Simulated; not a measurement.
**BNH (doublet): the correlation ladder at scale of all distances = 1.313, 6-31G**

Aim: climb from Hartree-Fock through coupled cluster and multireference methods for BNH (doublet) at one geometry and basis, and see what each rung misses.

Computed with an electronic-structure code, Gaussian basis. Level: 6-31G, core rule «outside noble gas», up to 2 orbitals frozen.

The runs, in order: UHF; CCSD(T) on ROHF; CCSD(T) on UHF; BCCD(T) on ROHF; CISD; CCSDT(Q) on ROHF; CCSDT(Q) on UHF; CISDTQ; CCSDTQ on ROHF; CASSCF and MRCISD+Q, 3 electrons in 3 orbitals; CASSCF and NEVPT2, 3 electrons in 3 orbitals; CASSCF and MRCISD+Q, 9 electrons in 9 orbitals; CASSCF and NEVPT2, 9 electrons in 9 orbitals; Full CI.

18 further runs of the same task are left out: 1 for a mislabelled method, 2 for a known fault of the program, 10 that didn't finish, 5 set aside as unsound or not needed.

**1. What is computed**

The geometry derives from a PBE0/def2-TZVP stationary point (not a proven minimum). All distances are scaled together.

3 atoms, charge 0, spin multiplicity 2.

Atoms are counted from 1 here; the program's logs count them from 0.

Bond lengths: B1–N2 1.620 Å, N2–H3 1.303 Å. Angles: B1–N2–H3 180.0°.

In the tables R marks a restricted open-shell determinant and U an unrestricted one; 'pair' is the active space of 3 electrons in 3 orbitals; 'valence' is the active space of 9 electrons in 9 orbitals; energies count from the table's Hartree-Fock row.

**2. UHF**

Contents of in.yaml:

```yaml
crystal:
  periodic: [false, false, false]
  atoms:
    - {symbol: B, position_ang: [0.000000, 0.000000, 1.514211]}
    - {symbol: N, position_ang: [0.000000, 0.000000, -0.105438]}
    - {symbol: H, position_ang: [0.000000, 0.000000, -1.408773]}
basis:
  gaussian: {orbitals: 6-31G}
magnetization: {spin_polarized: true, initial_magnetization: 1}
hamiltonian: {xc: hf}
output: {orbitals: {seedname: orbitals}}
```

On the command line:

```sh
$ dft run in.yaml --threads 1 --pin off --events-out ev --progress --plain --max-ram 2393MiB
```

What it wrote:

```text
Functional definition: HF
  name "HF"
  cite "Fock, Z. Phys. 61, 126 (1930) doi:10.1007/BF01340294"
  parent pbe
  exchange = exact_x
  correlation = 0
290 factors; integrals over basis functions are off by at most 2.3e-4 eV
mean field evaluation 1: about -2156.2608 eV, gradient 2.7e1 eV
mean field evaluation 2: about -2156.2627 eV, gradient 2.7e1 eV
mean field evaluation 4: about -2160.9033 eV, gradient 3.2e0 eV
mean field evaluation 8: about -2161.1730 eV, gradient 1.1e0 eV
mean field evaluation 16: about -2162.5170 eV, gradient 2.7e-5 eV
mean field evaluation 32: about -2162.9060 eV, gradient 1.7e-5 eV
mean field evaluation 64: about -2156.0078 eV, gradient 9.4e0 eV
mean field evaluation 96: about -2162.9060 eV, gradient 1.3e-2 eV
mean field evaluation 128: about -2157.4611 eV, gradient 1.1e1 eV
mean field evaluation 160: about -2161.0071 eV, gradient 9.9e-1 eV
mean field -2162.94353134 eV, -79.4867086809 hartree, gradient 8.8e-6 eV, S^2 0.984619; 5 other end points of the search recorded, 0 dependent functions left out
reference -2162.94353134 eV, -79.4867086809 hartree; 7, 6 occupied and 13, 14 virtual orbitals, 290 factors
Total energy: -2162.94353134 eV, -79.4867086809 hartree
```

Run time: 0.21 s. Hardware: 1 thread of Arm Neoverse V2, shared host.

From the report: ⟨S²⟩ of the determinant 0.985 (pure doublet: 0.75).

**3. CCSD(T) on ROHF**

Changes to in.yaml since step 2:

```diff
@@ -8,4 +8,4 @@
   gaussian: {orbitals: 6-31G}
-magnetization: {spin_polarized: true, initial_magnetization: 1}
-hamiltonian: {xc: hf}
-output: {orbitals: {seedname: orbitals}}
+magnetization: {spin_polarized: false, initial_magnetization: 1}
+correlation: {method: ccsd_t, electrons: outside_noble_gas}
+output: {forces: true}
```

Launched as before.

What it wrote, shortened:

```text
Functional definition: HF
  name "HF"
  cite "Fock, Z. Phys. 61, 126 (1930) doi:10.1007/BF01340294"
  parent pbe
[...]
290 factors; integrals over basis functions are off by at most 2.3e-4 eV
[...]
mean field -2162.81760835 eV, -79.4820810965 hartree, gradient 2.7e-6 eV, S^2 0.750000; 9 other end points of the search recorded, 0 dependent functions left out
[...]
determinant -2162.81760835 eV, -79.4820810965 hartree, with singles and doubles -2167.41147888 eV, -79.6509027245 hartree
determinant -2161.14845452 eV, -79.4207408247 hartree, with singles and doubles -2167.14450526 eV, -79.6410916249 hartree
determinant -2156.48425576 eV, -79.2493346817 hartree, with singles and doubles -2160.47992618 eV, -79.3961728614 hartree
determinant -2154.56378881 eV, -79.1787588229 hartree, with singles and doubles -2160.32316717 eV, -79.3904120737 hartree
[...]
determinant -2161.14845452 eV, -79.4207408247 hartree, with singles and doubles -2167.14763011 eV, -79.6412064612 hartree
2 core orbitals not correlated: weight in the atoms' cores, before any rotation towards them, 1.000 or more for the frozen orbitals, at most 0.000 for the correlated occupied ones
reference -2161.14845452 eV, -79.4207408247 hartree; 5, 4 occupied and 13, 14 virtual orbitals, 290 factors
second order -5.76842664 eV of doubles, -0.04205825 eV of singles
cycle   1  -5.99917636 eV  change   -7.7e-7 eV  update   2.4e-6
[...]
cycle   4  -5.99917680 eV  change   -4.1e-7 eV  update   4.6e-7
perturbative correction -0.47538323 eV, -0.0174700114 hartree
[...]
Total energy: -2167.62301456 eV, -79.6586765173 hartree
Atom 0 at     0.000000     0.000000     1.514211 Å, force     0.000000    -0.000000    -9.581363 eV/Å
Atom 1 at     0.000000     0.000000    -0.105438 Å, force    -0.000000     0.000000     4.180150 eV/Å
Atom 2 at     0.000000     0.000000    -1.408773 Å, force     0.000000    -0.000000     5.401213 eV/Å
Dipole moment:    -0.000000    -0.000000    -0.168378 e Å
```

Run time: 1 s. Hardware: 1 thread of Arm Neoverse V2, shared host.

From the report: correlation -6.4746 eV; T1 0.073; largest double amplitude 0.14.

**4. CCSD(T) on UHF**

Changes to in.yaml since step 3:

```diff
@@ -8,3 +8,3 @@
   gaussian: {orbitals: 6-31G}
-magnetization: {spin_polarized: false, initial_magnetization: 1}
+magnetization: {spin_polarized: true, initial_magnetization: 1}
 correlation: {method: ccsd_t, electrons: outside_noble_gas}
```

The command is unchanged.

What it wrote, shortened:

```text
Functional definition: HF
  name "HF"
  cite "Fock, Z. Phys. 61, 126 (1930) doi:10.1007/BF01340294"
  parent pbe
[...]
290 factors; integrals over basis functions are off by at most 2.3e-4 eV
[...]
mean field -2162.94353134 eV, -79.4867086809 hartree, gradient 8.5e-6 eV, S^2 0.984619; 13 other end points of the search recorded, 0 dependent functions left out
determinant -2162.94353134 eV, -79.4867086809 hartree, with singles and doubles -2167.39224820 eV, -79.6501960102 hartree
determinant -2162.51695491 eV, -79.4710322864 hartree, with singles and doubles -2167.15104332 eV, -79.6413318944 hartree
determinant -2160.28807519 eV, -79.3891224673 hartree, with singles and doubles -2163.69702375 eV, -79.5143990161 hartree
determinant -2162.94353134 eV, -79.4867086809 hartree, with singles and doubles -2167.41132808 eV, -79.6508971830 hartree
[...]
determinant -2162.90602105 eV, -79.4853302032 hartree, with singles and doubles -2167.41417287 eV, -79.6510017268 hartree
2 core orbitals not correlated: weight in the atoms' cores, before any rotation towards them, 1.000 or more for the frozen orbitals, at most 0.000 for the correlated occupied ones
reference -2162.90602105 eV, -79.4853302032 hartree; 5, 4 occupied and 13, 14 virtual orbitals, 290 factors
second order -3.66295403 eV of doubles, -0.00000000 eV of singles
cycle   1  -4.50815129 eV  change    5.3e-7 eV  update   2.4e-6
[...]
cycle   3  -4.50814882 eV  change    9.7e-7 eV  update   7.0e-7
perturbative correction -0.16980531 eV, -0.0062402300 hartree
[...]
Total energy: -2167.58397518 eV, -79.6572418466 hartree
Atom 0 at     0.000000     0.000000     1.514211 Å, force    -0.000000    -0.000000    -3.325678 eV/Å
Atom 1 at     0.000000     0.000000    -0.105438 Å, force     0.000000     0.000000    -1.380901 eV/Å
Atom 2 at     0.000000     0.000000    -1.408773 Å, force    -0.000000     0.000000     4.706580 eV/Å
Dipole moment:     0.000000     0.000000    -0.411877 e Å
```

Wall time 1.6 s (1 thread of Arm Neoverse V2, shared host).

From the report: ⟨S²⟩ of the determinant 0.785 (pure doublet: 0.75); correlation -4.6780 eV; T1 0.034; largest double amplitude 0.11.

**5. BCCD(T) on ROHF**

Changes to in.yaml since step 4:

```diff
@@ -8,4 +8,3 @@
   gaussian: {orbitals: 6-31G}
-magnetization: {spin_polarized: true, initial_magnetization: 1}
-correlation: {method: ccsd_t, electrons: outside_noble_gas}
-output: {forces: true}
+magnetization: {spin_polarized: false, initial_magnetization: 1}
+correlation: {method: bccd_t, electrons: outside_noble_gas}
```

The command is unchanged.

What it wrote, shortened:

```text
Functional definition: HF
  name "HF"
  cite "Fock, Z. Phys. 61, 126 (1930) doi:10.1007/BF01340294"
  parent pbe
[...]
290 factors; integrals over basis functions are off by at most 2.3e-4 eV
[...]
mean field -2162.81760835 eV, -79.4820810965 hartree, gradient 2.7e-6 eV, S^2 0.750000; 9 other end points of the search recorded, 0 dependent functions left out
[...]
determinant -2162.81760835 eV, -79.4820810965 hartree, with singles and doubles -2167.41147888 eV, -79.6509027245 hartree
determinant -2161.14845452 eV, -79.4207408247 hartree, with singles and doubles -2167.14450526 eV, -79.6410916249 hartree
determinant -2156.48425576 eV, -79.2493346817 hartree, with singles and doubles -2160.47992618 eV, -79.3961728614 hartree
determinant -2154.56378881 eV, -79.1787588229 hartree, with singles and doubles -2160.32316717 eV, -79.3904120737 hartree
determinant -2162.81760835 eV, -79.4820810965 hartree, with singles and doubles -2167.41246531 eV, -79.6509389750 hartree
determinant -2161.14845452 eV, -79.4207408247 hartree, with singles and doubles -2167.14763011 eV, -79.6412064612 hartree
2 core orbitals not correlated: weight in the atoms' cores, before any rotation towards them, 1.000 or more for the frozen orbitals, at most 0.000 for the correlated occupied ones
reference -2161.14845452 eV, -79.4207408247 hartree; 5, 4 occupied and 13, 14 virtual orbitals, 290 factors
second order -5.76842664 eV of doubles, -0.04205825 eV of singles
cycle   1  -5.82234451 eV  change    1.8e-1 eV  update   8.8e-2
[...]
cycle  15  -5.95385917 eV  change    9.9e-6 eV  update   7.8e-6
perturbative correction -0.45754843 eV, -0.0168145946 hartree
Total energy: -2167.55986212 eV, -79.6563557082 hartree
```

Wall time 1.1 s (1 thread of Arm Neoverse V2, shared host).

From the report: correlation -6.4114 eV; largest double amplitude 0.13.

**6. CISD**

Changes to in.yaml since step 5:

```diff
@@ -9,2 +9,2 @@
 magnetization: {spin_polarized: false, initial_magnetization: 1}
-correlation: {method: bccd_t, electrons: outside_noble_gas}
+correlation: {active_space: {ras: {orbitals: [4, 1, 13], electrons: 9, max_holes: 2, max_particles: 2}, fixed_orbitals: true}}
```

Launched as before.

What it wrote:

```text
Functional definition: HF
  name "HF"
  cite "Fock, Z. Phys. 61, 126 (1930) doi:10.1007/BF01340294"
  parent pbe
  exchange = exact_x
  correlation = 0
290 factors; integrals over basis functions are off by at most 2.3e-4 eV
mean field evaluation 1: about -2156.2997 eV, gradient 3.6e1 eV
mean field evaluation 2: about -2156.3014 eV, gradient 3.6e1 eV
mean field evaluation 4: about -2160.4866 eV, gradient 1.1e1 eV
mean field evaluation 8: about -2161.1473 eV, gradient 4.6e-1 eV
mean field evaluation 16: about -2162.6409 eV, gradient 3.8e0 eV
mean field evaluation 32: about -2162.8176 eV, gradient 1.7e-6 eV
mean field evaluation 64: about -2154.5654 eV, gradient 3.6e-2 eV
mean field evaluation 96: about -2156.4864 eV, gradient 6.5e-1 eV
mean field evaluation 128: about -2160.8248 eV, gradient 7.3e0 eV
mean field -2162.81760835 eV, -79.4820810965 hartree, gradient 2.7e-6 eV, S^2 0.750000; 9 other end points of the search recorded, 0 dependent functions left out
reference -2162.81760835 eV, -79.4820810965 hartree; 7, 6 occupied and 13, 14 virtual orbitals, 290 factors
state -2167.06039268 eV, -79.6380005447 hartree
Total energy: -2167.06039268 eV, -79.6380005447 hartree
```

It took 0.6 s on 1 thread of Arm Neoverse V2, shared host.

From the report: 2,264 determinants.

**7. CCSDT(Q) on ROHF**

Changes to in.yaml since step 6:

```diff
@@ -9,2 +9,2 @@
 magnetization: {spin_polarized: false, initial_magnetization: 1}
-correlation: {active_space: {ras: {orbitals: [4, 1, 13], electrons: 9, max_holes: 2, max_particles: 2}, fixed_orbitals: true}}
+correlation: {method: ccsdt_q, electrons: outside_noble_gas}
```

Launched as before.

What it wrote:

```text
Functional definition: HF
  name "HF"
  cite "Fock, Z. Phys. 61, 126 (1930) doi:10.1007/BF01340294"
  parent pbe
  exchange = exact_x
  correlation = 0
453 factors; integrals over basis functions are off by at most 6.6e-8 eV
mean field evaluation 1: about -2156.2997 eV, gradient 3.6e1 eV
mean field evaluation 2: about -2156.3014 eV, gradient 3.6e1 eV
mean field evaluation 4: about -2160.4866 eV, gradient 1.1e1 eV
mean field evaluation 8: about -2161.1474 eV, gradient 4.6e-1 eV
mean field evaluation 16: about -2147.4431 eV, gradient 7.0e1 eV
mean field evaluation 32: about -2147.5722 eV, gradient 4.8e1 eV
mean field evaluation 64: about -2161.1484 eV, gradient 1.1e-1 eV
mean field evaluation 96: about -2156.9001 eV, gradient 2.9e0 eV
mean field evaluation 128: about -2160.8258 eV, gradient 6.6e0 eV
mean field evaluation 160: about -2161.1485 eV, gradient 1.0e-3 eV
mean field evaluation 192: about -2162.7970 eV, gradient 1.3e0 eV
mean field evaluation 224: about -2156.8791 eV, gradient 1.2e-1 eV
mean field evaluation 256: about -2156.4843 eV, gradient 8.6e-3 eV
mean field evaluation 288: about -2155.0989 eV, gradient 6.2e-1 eV
mean field -2162.81763549 eV, -79.4820820936 hartree, gradient 2.7e-6 eV, S^2 0.750000; 9 other end points of the search recorded, 0 dependent functions left out
mean field evaluation 320: about -2162.2640 eV, gradient 2.0e0 eV
mean field evaluation 352: about -2162.9006 eV, gradient 5.0e-1 eV
mean field evaluation 384: about -2160.2368 eV, gradient 6.1e0 eV
mean field evaluation 416: about -2162.9060 eV, gradient 1.7e-3 eV
determinant -2162.81763549 eV, -79.4820820936 hartree, with singles and doubles -2167.41151482 eV, -79.6509040455 hartree
determinant -2161.14851994 eV, -79.4207432288 hartree, with singles and doubles -2167.14456088 eV, -79.6410936689 hartree
determinant -2156.48431827 eV, -79.2493369790 hartree, with singles and doubles -2160.48000981 eV, -79.3961759345 hartree
determinant -2154.56387742 eV, -79.1787620792 hartree, with singles and doubles -2160.32324927 eV, -79.3904150911 hartree
determinant -2162.81763549 eV, -79.4820820936 hartree, with singles and doubles -2167.41250054 eV, -79.6509402697 hartree
determinant -2161.14851994 eV, -79.4207432288 hartree, with singles and doubles -2167.14768724 eV, -79.6412085605 hartree
2 core orbitals not correlated: weight in the atoms' cores, before any rotation towards them, 1.000 or more for the frozen orbitals, at most 0.000 for the correlated occupied ones
reference -2161.14851994 eV, -79.4207432288 hartree; 5, 4 occupied and 13, 14 virtual orbitals, 453 factors
second order -5.76845263 eV of doubles, -0.04205832 eV of singles
cycle   1  -5.03228772 eV  change    7.8e-1 eV  update   2.3e-1
cycle   2  -5.82062477 eV  change   -7.9e-1 eV  update   1.9e-1
cycle   3  -6.35701759 eV  change   -5.4e-1 eV  update   6.3e-2
cycle   4  -6.44763020 eV  change   -9.1e-2 eV  update   3.1e-2
cycle   5  -6.44856439 eV  change   -9.3e-4 eV  update   1.8e-2
cycle   6  -6.47406967 eV  change   -2.6e-2 eV  update   1.3e-2
cycle   7  -6.49214988 eV  change   -1.8e-2 eV  update   6.9e-3
cycle   8  -6.49462552 eV  change   -2.5e-3 eV  update   4.8e-3
cycle   9  -6.49712572 eV  change   -2.5e-3 eV  update   3.7e-3
cycle  10  -6.50065807 eV  change   -3.5e-3 eV  update   2.5e-3
cycle  11  -6.50365485 eV  change   -3.0e-3 eV  update   1.4e-3
cycle  12  -6.50655800 eV  change   -2.9e-3 eV  update   8.5e-4
cycle  13  -6.50646706 eV  change    9.1e-5 eV  update   3.8e-4
cycle  14  -6.50666436 eV  change   -2.0e-4 eV  update   1.7e-4
cycle  15  -6.50651484 eV  change    1.5e-4 eV  update   7.8e-5
cycle  16  -6.50645151 eV  change    6.3e-5 eV  update   4.3e-5
cycle  17  -6.50649574 eV  change   -4.4e-5 eV  update   2.2e-5
cycle  18  -6.50652897 eV  change   -3.3e-5 eV  update   1.4e-5
cycle  19  -6.50655402 eV  change   -2.5e-5 eV  update   8.7e-6
cycle  20  -6.50656071 eV  change   -6.7e-6 eV  update   5.0e-6
cycle  21  -6.50656085 eV  change   -1.4e-7 eV  update   3.9e-6
cycle  22  -6.50655950 eV  change    1.4e-6 eV  update   2.8e-6
cycle  23  -6.50656516 eV  change   -5.7e-6 eV  update   1.9e-6
cycle  24  -6.50656721 eV  change   -2.1e-6 eV  update   9.1e-7
cycle  25  -6.50656796 eV  change   -7.5e-7 eV  update   5.5e-7
cycle  26  -6.50656871 eV  change   -7.5e-7 eV  update   3.2e-7
perturbative correction 0.00950356 eV, 0.0003492492 hartree
Total energy: -2167.64558510 eV, -79.6595059695 hartree
```

Run time: 3.8 s. Hardware: 1 thread of Arm Neoverse V2, shared host.

From the report: correlation -6.4971 eV; T1 0.064; largest double amplitude 0.17.

**8. CCSDT(Q) on UHF**

Changes to in.yaml since step 7:

```diff
@@ -8,3 +8,3 @@
   gaussian: {orbitals: 6-31G}
-magnetization: {spin_polarized: false, initial_magnetization: 1}
+magnetization: {spin_polarized: true, initial_magnetization: 1}
 correlation: {method: ccsdt_q, electrons: outside_noble_gas}
```

Launched as before.

What it wrote, shortened:

```text
Functional definition: HF
  name "HF"
  cite "Fock, Z. Phys. 61, 126 (1930) doi:10.1007/BF01340294"
  parent pbe
[...]
453 factors; integrals over basis functions are off by at most 6.6e-8 eV
[...]
mean field -2162.94356118 eV, -79.4867097776 hartree, gradient 8.5e-6 eV, S^2 0.984630; 11 other end points of the search recorded, 0 dependent functions left out
determinant -2162.94356118 eV, -79.4867097776 hartree, with singles and doubles -2167.39228041 eV, -79.6501971940 hartree
determinant -2162.51700130 eV, -79.4710339912 hartree, with singles and doubles -2167.15110566 eV, -79.6413341852 hartree
determinant -2160.28814299 eV, -79.3891249589 hartree, with singles and doubles -2163.69710153 eV, -79.5144018748 hartree
determinant -2162.94356118 eV, -79.4867097776 hartree, with singles and doubles -2167.41136255 eV, -79.6508984497 hartree
determinant -2162.51700130 eV, -79.4710339912 hartree, with singles and doubles -2167.23145671 eV, -79.6442870318 hartree
determinant -2162.90604592 eV, -79.4853311172 hartree, with singles and doubles -2167.41231486 eV, -79.6509334463 hartree
determinant -2162.90604592 eV, -79.4853311172 hartree, with singles and doubles -2167.41420777 eV, -79.6510030093 hartree
2 core orbitals not correlated: weight in the atoms' cores, before any rotation towards them, 1.000 or more for the frozen orbitals, at most 0.000 for the correlated occupied ones
reference -2162.90604592 eV, -79.4853311172 hartree; 5, 4 occupied and 13, 14 virtual orbitals, 453 factors
second order -3.66297843 eV of doubles, -0.00000000 eV of singles
cycle   1  -4.01608729 eV  change   -3.5e-1 eV  update   1.1e-1
[...]
cycle  23  -4.71225560 eV  change   -3.2e-7 eV  update   3.7e-7
perturbative correction -0.02217324 eV, -0.0008148514 hartree
Total energy: -2167.64047475 eV, -79.6593181677 hartree
```

Run time: 4.2 s. Hardware: 1 thread of Arm Neoverse V2, shared host.

From the report: ⟨S²⟩ of the determinant 0.785 (pure doublet: 0.75); correlation -4.7344 eV; T1 0.036; largest double amplitude 0.12.

**9. CISDTQ**

Changes to in.yaml since step 8:

```diff
@@ -8,3 +8,3 @@
   gaussian: {orbitals: 6-31G}
-magnetization: {spin_polarized: true, initial_magnetization: 1}
-correlation: {method: ccsdt_q, electrons: outside_noble_gas}
+magnetization: {spin_polarized: false, initial_magnetization: 1}
+correlation: {active_space: {ras: {orbitals: [4, 1, 13], electrons: 9, max_holes: 4, max_particles: 4}, fixed_orbitals: true}}
```

Same command.

What it wrote:

```text
Functional definition: HF
  name "HF"
  cite "Fock, Z. Phys. 61, 126 (1930) doi:10.1007/BF01340294"
  parent pbe
  exchange = exact_x
  correlation = 0
290 factors; integrals over basis functions are off by at most 2.3e-4 eV
mean field evaluation 1: about -2156.2997 eV, gradient 3.6e1 eV
mean field evaluation 2: about -2156.3014 eV, gradient 3.6e1 eV
mean field evaluation 4: about -2160.4866 eV, gradient 1.1e1 eV
mean field evaluation 8: about -2161.1473 eV, gradient 4.6e-1 eV
mean field evaluation 16: about -2162.6409 eV, gradient 3.8e0 eV
mean field evaluation 32: about -2162.8176 eV, gradient 1.7e-6 eV
mean field evaluation 64: about -2154.5654 eV, gradient 3.6e-2 eV
mean field evaluation 96: about -2156.4864 eV, gradient 6.5e-1 eV
mean field evaluation 128: about -2160.8248 eV, gradient 7.3e0 eV
mean field -2162.81760835 eV, -79.4820810965 hartree, gradient 2.7e-6 eV, S^2 0.750000; 9 other end points of the search recorded, 0 dependent functions left out
reference -2162.81760835 eV, -79.4820810965 hartree; 7, 6 occupied and 13, 14 virtual orbitals, 290 factors
state -2167.60537900 eV, -79.6580284226 hartree
Total energy: -2167.60537900 eV, -79.6580284226 hartree
```

Wall time 6 s (1 thread of Arm Neoverse V2, shared host).

From the report: 257,642 determinants.

[end of part 1 of 2]
